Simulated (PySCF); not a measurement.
# wB97X/aug-cc-pVDZ run of CH2F2 (difluoromethane)

What is the vertical electron affinity of CH2F2 (difluoromethane) at wB97X/aug-cc-pVDZ? 

The calculation is run with PySCF 2.14.0.

4 further runs of the same task are left out: 4 set aside as unsound or not needed. Runs told in other sessions of the task aren't counted.

**The experiment to reproduce.**

NIST CCCBDB quotes, for the gas: dipole moment 1.97 D.

The results are compared with them further down.

## 1. The molecule

CH2F2: 5 atoms, total charge 0, spin state singlet. As SMILES, `FCF`. Geometry: relaxed at PBE0-D4/def2-TZVP.

Bond lengths: F1–C2 1.351 Å, C2–F3 1.351 Å, C2–H4 1.093 Å, C2–H5 1.094 Å. Angles: F1–C2–F3 108.6°, F1–C2–H4 108.8°, F1–C2–H5 108.8°, F3–C2–H4 108.8°, F3–C2–H5 108.8°, H4–C2–H5 113.0°.

## 2. A single-point energy at wB97X/aug-cc-pVDZ

job.py reads:

```python
# FCF
from pyscf import gto, dft

mol = gto.Mole()
mol.atom = '''
F   -1.073300   0.191200   0.698300
C    0.010100  -0.016900  -0.082300
F    1.090500  -0.179200   0.713200
H   -0.142700  -0.932900  -0.659500
H    0.165300   0.864200  -0.711100
'''
mol.basis = 'aug-cc-pvdz'
mol.verbose = 4
mol.max_memory = 1860
mol.build()

ks = dft.RKS(mol, xc='wb97x')
ks.grids.level = 5
ks.conv_tol = 1e-10
ks.kernel()
if not ks.converged:
    ks = ks.newton().run(ks.mo_coeff, ks.mo_occ)

e_final = ks.e_tot
print('E(%s) = %.9f' % ('WB97X', e_final))
```

Started as:

```sh
OMP_NUM_THREADS=1 python job.py
```

The program printed:

```text
PySCF version 2.14.0

[INPUT] num. atoms = 5
[INPUT] num. electrons = 26
[INPUT] charge = 0
[INPUT] spin (= nelec alpha-beta = 2S) = 0
[INPUT] symmetry False subgroup None
[INPUT] Mole.unit = angstrom
[INPUT] Symbol           X                Y                Z      unit          X                Y                Z       unit  Magmom
[INPUT]  1 F     -1.073300000000   0.191200000000   0.698300000000 AA   -2.028243049496   0.361315635017   1.319595752784 Bohr   0.0
[INPUT]  2 C      0.010100000000  -0.016900000000  -0.082300000000 AA    0.019086233858  -0.031936371505  -0.155524460052 Bohr   0.0
[INPUT]  3 F      1.090500000000  -0.179200000000   0.713200000000 AA    2.060746338838  -0.338638921522   1.347752672040 Bohr   0.0
[INPUT]  4 H     -0.142700000000  -0.932900000000  -0.659500000000 AA   -0.269663917975  -1.762925501607  -1.246274379151 Bohr   0.0
[INPUT]  5 H      0.165300000000   0.864200000000  -0.711100000000 AA    0.312371728391   1.633101316849  -1.343784247178 Bohr   0.0

nuclear repulsion = 77.4682105673984
number of shells = 34
number of NR pGTOs = 127
number of NR cGTOs = 87
basis = aug-cc-pvdz
ecp = {}

******** <class 'pyscf.dft.rks.RKS'> ********
method = RKS
initial guess = minao
damping factor = 0
level_shift factor = 0
DIIS = <class 'pyscf.scf.diis.CDIIS'>
diis_start_cycle = 1
diis_space = 8
diis_damp = 0
SCF conv_tol = 1e-10
SCF conv_tol_grad = None
SCF max_cycles = 50
direct_scf = True
direct_scf_tol = 1e-13
XC library pyscf.dft.libxc version 7.0.0
    S. Lehtola, C. Steigemann, M. J.T. Oliveira, and M. A.L. Marques.,  SoftwareX 7, 1–5 (2018)
XC functionals = wb97x
radial grids:
    Treutler-Ahlrichs [JCP 102, 346 (1995); DOI:10.1063/1.469408] (M4) radial grids

becke partition: Becke, JCP 88, 2547 (1988); DOI:10.1063/1.454033
pruning grids: <function nwchem_prune>
grids dens level: 5
symmetrized grids: False
atomic radii adjust function: <function treutler_atomic_radii_adjust>
small_rho_cutoff = 0
Set gradient conv threshold to 1e-05
Initial guess from minao.
tot grids = 177816
init E= -239.191983857159
  HOMO = -0.368979154018775  LUMO = 0.0433578731697732  gap/eV = 11.22026
cycle= 1 E= -238.877371972604  delta_E= 0.315  |g|= 0.672  |ddm|= 2.42
  HOMO = -0.436700067710064  LUMO = 0.0343919580936705  gap/eV = 12.81907
cycle= 2 E= -238.881911474904  delta_E= -0.00454  |g|= 0.722  |ddm|= 0.78
  HOMO = -0.468725956788163  LUMO = 0.0420841812389687  gap/eV = 13.89985
cycle= 3 E= -238.962316865947  delta_E= -0.0804  |g|= 0.0432  |ddm|= 0.38
  HOMO = -0.457093509862989  LUMO = 0.0431666145035479  gap/eV = 13.61277
cycle= 4 E= -238.962640399336  delta_E= -0.000324  |g|= 0.0122  |ddm|= 0.0517
  HOMO = -0.458896293389325  LUMO = 0.0433408912854905  gap/eV = 13.66657
cycle= 5 E= -238.962679314679  delta_E= -3.89e-05  |g|= 0.00203  |ddm|= 0.0224
  HOMO = -0.458580578475986  LUMO = 0.0433235450446192  gap/eV = 13.65751
cycle= 6 E= -238.962680728686  delta_E= -1.41e-06  |g|= 0.000322  |ddm|= 0.00466
  HOMO = -0.458625984049692  LUMO = 0.043314286056348  gap/eV = 13.65849
cycle= 7 E= -238.962680805309  delta_E= -7.66e-08  |g|= 5.66e-05  |ddm|= 0.0011
  HOMO = -0.458618267349507  LUMO = 0.0433144439417834  gap/eV = 13.65828
cycle= 8 E= -238.962680807748  delta_E= -2.44e-09  |g|= 7.85e-06  |ddm|= 0.000164
  HOMO = -0.45861899571824  LUMO = 0.0433143628142103  gap/eV = 13.65830
cycle= 9 E= -238.96268080779  delta_E= -4.2e-11  |g|= 3.34e-06  |ddm|= 2.53e-05
  HOMO = -0.458619027421721  LUMO = 0.0433144043096814  gap/eV = 13.65830
Extra cycle  E= -238.962680807788  delta_E= 1.42e-12  |g|= 3.65e-06  |ddm|= 4.67e-06
converged SCF energy = -238.962680807788
E(WB97X) = -238.962680808
```

Wall time 6.6 s (1 thread of AMD EPYC 9R45 (Zen 5), shared host); peak memory 0.42 GiB.

## 3. The doublet anion

input.py reads:

```python
from pyscf import gto, dft

mol = gto.M(
    atom='''
F   -1.073300   0.191200   0.698300
C    0.010100  -0.016900  -0.082300
F    1.090500  -0.179200   0.713200
H   -0.142700  -0.932900  -0.659500
H    0.165300   0.864200  -0.711100
''',
    spin=1,
    basis='aug-cc-pvdz',
    max_memory=1860,
    verbose=4,
    charge=-1,
)

calc0 = dft.UKS(mol)
calc0.xc = 'wb97x'
calc0.grids.level = 5
calc0.conv_tol = 1e-10
calc0.kernel()
if not calc0.converged:
    calc0 = calc0.newton().run(calc0.mo_coeff, calc0.mo_occ)

e_tot = calc0.e_tot
print('E = %.10f Eh' % e_tot)
```

Started as:

```sh
OMP_NUM_THREADS=1 python input.py
```

The program printed:

```text
PySCF version 2.14.0

[INPUT] num. atoms = 5
[INPUT] num. electrons = 27
[INPUT] charge = -1
[INPUT] spin (= nelec alpha-beta = 2S) = 1
[INPUT] symmetry False subgroup None
[INPUT] Mole.unit = angstrom
[INPUT] Symbol           X                Y                Z      unit          X                Y                Z       unit  Magmom
[INPUT]  1 F     -1.073300000000   0.191200000000   0.698300000000 AA   -2.028243049496   0.361315635017   1.319595752784 Bohr   0.0
[INPUT]  2 C      0.010100000000  -0.016900000000  -0.082300000000 AA    0.019086233858  -0.031936371505  -0.155524460052 Bohr   0.0
[INPUT]  3 F      1.090500000000  -0.179200000000   0.713200000000 AA    2.060746338838  -0.338638921522   1.347752672040 Bohr   0.0
[INPUT]  4 H     -0.142700000000  -0.932900000000  -0.659500000000 AA   -0.269663917975  -1.762925501607  -1.246274379151 Bohr   0.0
[INPUT]  5 H      0.165300000000   0.864200000000  -0.711100000000 AA    0.312371728391   1.633101316849  -1.343784247178 Bohr   0.0

nuclear repulsion = 77.4682105673984
number of shells = 34
number of NR pGTOs = 127
number of NR cGTOs = 87
basis = aug-cc-pvdz
ecp = {}

******** <class 'pyscf.dft.uks.UKS'> ********
method = UKS
initial guess = minao
damping factor = 0
level_shift factor = 0
DIIS = <class 'pyscf.scf.diis.CDIIS'>
diis_start_cycle = 1
diis_space = 8
diis_damp = 0
SCF conv_tol = 1e-10
SCF conv_tol_grad = None
SCF max_cycles = 50
direct_scf = True
direct_scf_tol = 1e-13
number electrons alpha = 14  beta = 13
XC library pyscf.dft.libxc version 7.0.0
    S. Lehtola, C. Steigemann, M. J.T. Oliveira, and M. A.L. Marques.,  SoftwareX 7, 1–5 (2018)
XC functionals = wb97x
radial grids:
    Treutler-Ahlrichs [JCP 102, 346 (1995); DOI:10.1063/1.469408] (M4) radial grids

becke partition: Becke, JCP 88, 2547 (1988); DOI:10.1063/1.454033
pruning grids: <function nwchem_prune>
grids dens level: 5
symmetrized grids: False
atomic radii adjust function: <function treutler_atomic_radii_adjust>
small_rho_cutoff = 0
Set gradient conv threshold to 1e-05
tot grids = 177816
init E= -239.191983857159
[... the frontier-level lines of each cycle are left out ...]


cycle= 1 E= -238.848303816499  delta_E= 0.344  |g|= 0.46  |ddm|= 19.1
cycle= 2 E= -238.854323162141  delta_E= -0.00602  |g|= 0.492  |ddm|= 1.83
cycle= 3 E= -238.929311475158  delta_E= -0.075  |g|= 0.029  |ddm|= 1.38
cycle= 4 E= -238.930164265074  delta_E= -0.000853  |g|= 0.0111  |ddm|= 0.914
cycle= 5 E= -238.930503482406  delta_E= -0.000339  |g|= 0.0043  |ddm|= 0.679
cycle= 6 E= -238.930615054283  delta_E= -0.000112  |g|= 0.00221  |ddm|= 0.368
cycle= 7 E= -238.930670701358  delta_E= -5.56e-05  |g|= 0.00101  |ddm|= 0.306
cycle= 8 E= -238.930684230451  delta_E= -1.35e-05  |g|= 0.000298  |ddm|= 0.197
cycle= 9 E= -238.930685329278  delta_E= -1.1e-06  |g|= 5.81e-05  |ddm|= 0.0759
cycle= 10 E= -238.930685345854  delta_E= -1.66e-08  |g|= 2.62e-05  |ddm|= 0.0133
cycle= 11 E= -238.930685346575  delta_E= -7.21e-10  |g|= 1.44e-05  |ddm|= 0.00289
cycle= 12 E= -238.930685346744  delta_E= -1.68e-10  |g|= 3.87e-06  |ddm|= 0.00119
cycle= 13 E= -238.93068534678  delta_E= -3.68e-11  |g|= 8.4e-07  |ddm|= 0.000697
Extra cycle  E= -238.930685346781  delta_E= -6.25e-13  |g|= 4.45e-07  |ddm|= 5.66e-05
converged SCF energy = -238.930685346781  <S^2> = 0.75034567  2S+1 = 2.0003456
E = -238.9306853468 Eh
```

Wall time 13 s (1 thread of AMD EPYC 9R45 (Zen 5), shared host); peak memory 0.44 GiB.

## 4. Summary of results

At wB97X/aug-cc-pVDZ:

| quantity | value |
| --- | --- |
| singlet CH2F2: total energy | -238.96268 Eh |
| singlet CH2F2: dipole moment | 1.96 D |
| singlet CH2F2: HOMO energy | -12.48 eV |
| singlet CH2F2: LUMO energy | 1.18 eV |
| singlet CH2F2: HOMO–LUMO gap | 13.66 eV |
| doublet anion: total energy | -238.93069 Eh |
| doublet anion: HOMO energy (highest over α and β) | 0.80 eV |
| doublet anion: LUMO energy (lowest over α and β) | 3.80 eV |
| doublet anion: ⟨S²⟩ | 0.750 |
| vertical electron affinity (to the doublet anion) | -0.871 eV |

In words: The anion lies 0.87 eV (84.0 kJ/mol) above the neutral: the electron isn't bound at this level, and such a value depends on the basis. At wB97X/aug-cc-pVDZ: The measured dipole moment is 1.97 D (NIST CCCBDB); the computed value is 0.01 D (0.7 %) too low. Mulliken charges (doublet anion) run from -1.60 on H4 to +3.10 on C2; in a basis this large or diffuse they mean little. The HOMO (doublet anion) lies at positive energy, 0.80 eV, from the functional's self-interaction, a short basis or an electron that isn't bound; only total energies against the neutral tell.
